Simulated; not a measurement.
According to the unnamed program at the PBE level (PAW), Zn in the hcp (Mg type) structure (P6_3/mmc) relaxes to a = 2.688 Å, c = 4.786 Å. Zn has 12 nearest neighbours from 2.69 Å (anticuboctahedral).

Electronic character: metallic (no gap).

The relaxed-ion elastic constants in GPa are C11 = 120, C12 = 53.1, C13 = 63.8, C33 = 63.7, C44 = 25.9. The elastic constants imply a Debye temperature near 233 K.

Measured, for comparison: V (Å³/atom) 14.86 [static lattice; 0 K; as given in K. Lejaeghere, V. Van Speybroeck, G. Van Oost et al., Critical reviews in solid state and materials sciences (2013), arXiv:1204.2733] against 14.98; C11 (GPa) 177 [0 K or low temperature; 0 K; as given in Musanna Galib, Okan K. Orhan, Mauricio Ponga, The Journal of Physical Chemistry C (2023), arXiv:2209.08184] against 120; C12 (GPa) 34.8 [0 K or low temperature; 0 K; as given in Musanna Galib, Okan K. Orhan, Mauricio Ponga, The Journal of Physical Chemistry C (2023), arXiv:2209.08184] against 53.1. The calculation is for a static lattice.

The PBE relaxation kept the symmetry of its start. As this level gives no gap, shear constants depend on the k-mesh and smearing (Fermi–Dirac, 0.1 eV here). Axis ratios of metals converge slowly with the k-mesh, so a and c are less sure than the volume. On the denser mesh and wider smearing of the elastic run this cell carries a stress of 1.3 GPa.

Potentials: the later of the program's two PAW sets.
